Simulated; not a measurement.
**Computed properties of Ru**

Ru:
```
CELL_PARAMETERS angstrom
      2.67486     0.00000     0.00000
     -1.33743     2.31649     0.00000
      0.00000     0.00000     4.22587
ATOMIC_POSITIONS crystal
  Ru 0.33333 0.66667 0.25000
  Ru 0.66667 0.33333 0.75000
```

Space group P6_3/mmc (No. 194), hcp (Mg type); conventional cell a = b = 2.675 Å, c = 4.226 Å, α = β = 90.00°, γ = 120.00°.

Method: plane-wave PAW LDA. Geometry: relaxed at this level of theory. Other levels are named where they apply.

**Cell and energy**

- Volume per atom = 13.09 Å³
- Density = 12.82 g/cm³

**Electronic structure**

- Electronic character: metallic (no gap)
- Density of states at the Fermi level: 0.78 states/eV per atom (mean over ±0.08 eV)

**Mechanics**

Bulk modulus (Birch–Murnaghan fit): 366 GPa
Pressure derivative B′: 4.8
Elastic constants (relaxed ions, GPa): C11 = 659, C12 = 217, C13 = 202, C33 = 740, C44 = 214
Mechanical stability: stable (all eigenvalues of C positive)
Hill bulk and shear moduli: 366 and 225 GPa
Young's modulus: 560 GPa
Poisson's ratio: 0.25
Debye temperature from the elastic constants: 587 K

**Phonons**

Highest zone-centre frequency: 269 cm⁻¹
Zone-centre stability: no imaginary mode at Γ

Measured values beside these (the calculation is for a static lattice, so differences also hold thermal and zero-point effects unless the basis says static lattice):

| quantity | measured | LDA | basis and source |
|---|---|---|---|
| V (Å³/atom) | 13.45 | 13.09 | static lattice; 0 K; as given in K. Lejaeghere, V. Van Speybroeck, G. Van Oost et al., Critical reviews in solid state and materials sciences (2013), arXiv:1204.2733 |
| B₀ (GPa) | 318 | 366 | static lattice; 0 K; zero-point energy and finite temperature contributions removed; as given in Vázquez-Parga, Fernández-Martínez, Viñes, J. Chem. Theory Comput. (2023), doi:10.1021/acs.jctc.3c00612 |
| C11 (GPa) | 563 | 659 | temperature not stated; as given in Michael J. Mehl, Dimitrios A. Papaconstantopoulos, Physical review. B, Condensed matter (1996), arXiv:mtrl-th/9602003 |
| C12 (GPa) | 188 | 217 | temperature not stated; as given in Michael J. Mehl, Dimitrios A. Papaconstantopoulos, Physical review. B, Condensed matter (1996), arXiv:mtrl-th/9602003 |
| C13 (GPa) | 168 | 202 | temperature not stated; as given in Michael J. Mehl, Dimitrios A. Papaconstantopoulos, Physical review. B, Condensed matter (1996), arXiv:mtrl-th/9602003 |
| C33 (GPa) | 624 | 740 | temperature not stated; as given in Michael J. Mehl, Dimitrios A. Papaconstantopoulos, Physical review. B, Condensed matter (1996), arXiv:mtrl-th/9602003 |
| C44 (GPa) | 181 | 214 | temperature not stated; as given in Michael J. Mehl, Dimitrios A. Papaconstantopoulos, Physical review. B, Condensed matter (1996), arXiv:mtrl-th/9602003 |

Symmetry was held in the LDA relaxation. No spin polarisation was allowed. As this level gives no gap, shear constants depend on the k-mesh and smearing (Fermi–Dirac, 0.1 eV here). As this level gives no gap, phonon frequencies hold no LO–TO term and depend on the k-mesh and smearing (Fermi–Dirac, 0.1 eV here). Axis ratios of metals converge slowly with the k-mesh, so a and c are less sure than the volume. Spin–orbit coupling is left out wherever it is not named.

Potentials: the earlier of the program's two PAW sets. The files were generated under PBE; for other functionals the program regenerates the frozen cores, and for LDA and PBEsol the local potential too.
